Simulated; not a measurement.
# Computed properties of CoCl2

CoCl₂:
```cif
data_Cl2Co
_chemical_formula_sum 'Co1 Cl2'
_space_group_name_H-M_alt 'P 1'
_space_group_IT_number 1
_cell_length_a 6.49583
_cell_length_b 6.49583
_cell_length_c 6.49583
_cell_angle_alpha 30.604
_cell_angle_beta 30.604
_cell_angle_gamma 30.604
loop_
_space_group_symop_operation_xyz
  'x, y, z'
loop_
_atom_site_label
_atom_site_type_symbol
_atom_site_fract_x
_atom_site_fract_y
_atom_site_fract_z
_atom_site_occupancy
Co1 Co 0.00000 0.00000 0.00000 1
Cl1 Cl 0.73839 0.73839 0.73839 1
Cl2 Cl 0.26161 0.26161 0.26161 1
```
The run is spin-polarised; directions of the spins, atom by atom: ↑ 0 0.

Space group R-3m (No. 166); conventional cell a = 3.4286 Å, b = 3.4286 Å, c = 18.5606 Å, α = 90.00°, β = 90.00°, γ = 120.00°.

Method: PBEsol (plane waves, PAW). The cell and atoms are relaxed at this level. Other levels are named where they apply.

### Cell and energy

- Volume per atom = 20.99 Å³
- Density = 3.42 g/cm³
- Formation energy from the elements (no fitted shifts) = -0.52 eV/atom

### Electronic structure

Electronic character: metallic (no gap)
Density of states at the Fermi level: 1.4 states/eV per atom (mean over ±0.08 eV)

### Magnetism

Magnetic order: ferromagnetic
Net moment: 1.00 μB per atom

Measured values beside these (the calculation is for a static lattice, so differences also hold thermal and zero-point effects unless the basis says static lattice):

| quantity | measured | PBEsol | basis and source |
|---|---|---|---|
| ΔH_f (eV/atom) | -1.08 | -0.52 | room temperature; 298 K; as given in Amanda Wang, Ryan Kingsbury, Matthew McDermott et al., Scientific Reports (2021), doi:10.1038/s41598-021-94550-5 |

The first step of the workflow began from a Materials Project structure, measured or hypothetical; the Crystallography Open Database files this formula in space group No. 166, but the cells were not matched. Its standing as an ambient phase is unchecked. The cell was relaxed with PBEsol under the symmetry of its start; its stability against distortions is not shown here. Spin order of the final state: ferromagnetic, chosen from 4 collinear starts compared on coarse meshes (ties went to the first, and starts can fall back to one state), not a proven ground state. No Hubbard U is applied. A crystal of weakly bound layers computed without a dispersion correction: the cell and the soft elastic constants depend strongly on that. The compound may be a true metal, but semilocal functionals without U, or a wrong spin order, can also close a gap. The references are the lowest solids computed at this level, not always the standard phases (solids in place of the gases).

Potentials: the earlier of the program's two PAW sets. The files were generated under PBE; for other functionals the program regenerates the frozen cores, and for LDA and PBEsol the local potential too.
